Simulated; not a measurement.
Input file for the program:

Input:
```yaml
crystal:
  lattice:
    - [0.0, 3.2595737059, 3.2595737059]
    - [3.2595737059, 0.0, 3.2595737059]
    - [3.2595737059, 3.2595737059, 0.0]
  atoms:
    - { symbol: In, position: [0.0, 0.0, 0.0] }
    - { symbol: Sb, position: [0.75, 0.75, 0.75] }
kpoints:
  mp_grid: { grid: [11, 11, 11] }
hamiltonian:
  xc: pbesol
  pseudopotentials: { paw: { folder: ./paw }, kind: paw }
scf:
  occupations: { method: fermi_dirac, width: 0.1 }
phonons:
  method: dfpt
  response_accuracy: low
  eigenvectors: true
  rigid_motions: translations
```

Output (shortened):

```
Pseudopotential: In, paw, valence charge 13
Pseudopotential: Sb, paw, valence charge 15
Functional definition: PBEsol
Crystal: 2 atoms, lattice volume = 69.265 Å³
Basis set: ecut = 420 eV, 1363 PW (Γ), exchange–correlation on 64×64×64 points (8 copies of the dense FFT grid, shifted against one another)
Bands: 18, of which v1, the nominal top of the filled ones, is band 14 counted from 1 (13 counted from 0)
Symmetry: 24 space group operations
k-points: 126 of 1331 (irreducible under 8 space group operations, time reversal used)
SCF iter   1: F=—  HF=-11933.840321 eV  |F-HF|=—  |Δ(HF+E_count)|=         —  Δρ=2.13e-2  dr2=2.73e-1  ethr=3.10e-3  ⟨swp⟩=6.0  Hψ=12546  notcnv=0
preconditioner: auto → none
SCF iter   2: F=—  HF=-11933.793076 eV  |F-HF|=—  |Δ(HF+E_count)|=   4.72e-2  Δρ=1.01e-2  dr2=5.54e-2  ethr=9.77e-4  ⟨swp⟩=2.0  Hψ=3760  notcnv=0
SCF iter   3: F=—  HF=-11933.789641 eV  |F-HF|=—  |Δ(HF+E_count)|=   3.43e-3  Δρ=1.07e-3  dr2=5.89e-4  ethr=1.98e-4  ⟨swp⟩=2.4  Hψ=4017  notcnv=0
SCF iter   4: F=—  HF=-11933.789617 eV  |F-HF|=—  |Δ(HF+E_count)|=   2.41e-5  Δρ=3.78e-4  dr2=1.86e-4  ethr=2.10e-6  ⟨swp⟩=2.0  Hψ=3457  notcnv=0
SCF iter   5: F=—  HF=-11933.789558 eV  |F-HF|=—  |Δ(HF+E_count)|=   5.95e-5  Δρ=7.95e-5  dr2=5.56e-6  ethr=6.65e-7  ⟨swp⟩=2.0  Hψ=3418  notcnv=0
SCF iter   6: F=—  HF=-11933.789559 eV  |F-HF|=—  |Δ(HF+E_count)|=   1.15e-6  Δρ=1.62e-5  dr2=1.40e-7  ethr=1.99e-8  ⟨swp⟩=2.5  Hψ=3748  notcnv=0
SCF iter   7: F=—  HF=-11933.789559 eV  |F-HF|=—  |Δ(HF+E_count)|=   3.47e-9  Δρ=4.62e-6  dr2=1.23e-8  ethr=5.00e-10  ⟨swp⟩=2.5  Hψ=4058  notcnv=0
SCF iter   8: F=—  HF=-11933.789559 eV  |F-HF|=—  |Δ(HF+E_count)|=  9.02e-10  Δρ=1.18e-6  dr2=6.71e-10  ethr=4.40e-11  ⟨swp⟩=2.0  Hψ=4037  notcnv=0
SCF iter   9: F=-11933.789559 eV  HF=-11933.789559 eV  |F-HF|=1.09e-11  |Δ(HF+E_count)|=  3.24e-10  Δρ=1.06e-7  dr2=6.58e-12  ethr=1.00e-12  ⟨swp⟩=5.8  Hψ=12547  notcnv=0
SCF 1 converged in 9 iterations: F = -11933.789559 eV  dr2 = 6.58e-12
DFPT response loops at Γ: preconditioner auto → Kerker (q_TF=auto, 2.346 Å⁻¹) (partly filled bands, converged f_vac=0.101) …
SCF converged after 9 iterations
Free energy (F): -11933.789559 eV
Harris-Foulkes:  -11933.789559 eV  (|F-HF|=1.09e-11)
Internal energy: -11933.787798 eV  (E = F + TS)
E sigma→0 (E₀):  -11933.788679 eV
Entropy (-TS):   -0.001760 eV (-0.880 meV/atom)
Fermi energy:    7.318194 eV
--- Per-component energies (eV) ---
  E_band       = -265.751117
  E_kinetic    = 382.520938
  E_local      = -3149.389158  (includes V_loc(G=0)·N_el)
  E_nonlocal   = 720.847311
  E_hartree    = 1299.000568
  E_xc         = -239.142841
  E_vxc        = -179.543682  (∫ρ·V_xc dr)
  E_paw        = -8607.733629  (= ΣΔE_a)
  E_vpaw       = -638.187947  (= ΣTr[D̂ρ^β])
  E_aug_tail   = 0.000262  (compensation charges beyond the density's cutoff)
  E_ewald      = -2340.459008
  E_core_change = 0.567759  (= ΣΔE_core)
  E_smearing   = -0.001760  (= −TS)
  E_closure    =  0.000000  (closes the sum)
  Σ components = -11933.789559   (vs F -11933.789559, Δ=0.00e0)
  [band-id]    e_kinetic+e_local+e_nonlocal+2·e_hartree+e_vxc+e_vpaw+e_augmentation_tail = -265.751139   (vs E_band -265.751117, Δ=-2.23e-5)
--- Band table (eV; the first three rows and the last of 126) ---
  k-point 0: bands = ["-21.3664", "-21.3664", "-21.3664", "-21.3505", "-21.3505", "-7.3727", "-7.3727", "-7.3727", "-7.2912", "-7.2912", "-3.5089", "6.7532", "7.1263", "7.1263", "7.1263", "10.0736", "10.0736", "10.0736"]
  k-point 1: bands = ["-21.3663", "-21.3663", "-21.3663", "-21.3505", "-21.3505", "-7.3765", "-7.3710", "-7.3710", "-7.2914", "-7.2914", "-3.4353", "5.7022", "7.0120", "7.0120", "7.8159", "10.2149", "10.2338", "10.2338"]
  k-point 2: bands = ["-21.3663", "-21.3661", "-21.3661", "-21.3504", "-21.3504", "-7.3865", "-7.3665", "-7.3665", "-7.2917", "-7.2917", "-3.2216", "4.4227", "6.7534", "6.7534", "8.0050", "10.5776", "10.5776", "10.9166"]
  k-point 125: bands = ["-21.3663", "-21.3658", "-21.3644", "-21.3504", "-21.3494", "-7.4386", "-7.3433", "-7.3336", "-7.3001", "-7.2902", "-1.5956", "1.4038", "4.1865", "4.6800", "10.1052", "11.0651", "11.6036", "12.2312"]
--- Phonons (Γ-DFPT): 2 representative perturbations + reference, on 126 of 1331 k-points (Σ response iterations 4) ---
  ASR residual: 5.704e-4 → 0.000e0 eV/Å²; symmetrization residual: 1.448e-4 eV/Å²
  ASR residual per site (eV/Å²): 3.98e-4 5.70e-4
  Γ frequencies (cm⁻¹): 0.00 0.00 0.00 173.11 173.11 173.11
  non-analytic LO–TO correction: not included (Born effective charges unavailable; polar crystals: no LO–TO splitting at Γ)
```

Cost: roughly 25 core-seconds on shared cores.

Space group F-43m (zinc blende). The cell was relaxed with PBEsol under the symmetry of its start. The measured gap is 0.26 eV (E0, Γ; static lattice; as given in arXiv:2302.06325), which this level misses. As this level gives no gap, phonon frequencies hold no LO–TO term and depend on the k-mesh and smearing (Fermi–Dirac, 0.1 eV here). Scalar-relativistic: spin–orbit coupling is off unless named, which matters more the heavier the elements.

Potentials: the earlier of the program's two PAW sets. The files were generated under PBE; for other functionals the program regenerates the frozen cores, and for LDA and PBEsol the local potential too.

The program is a plane-wave DFT code.
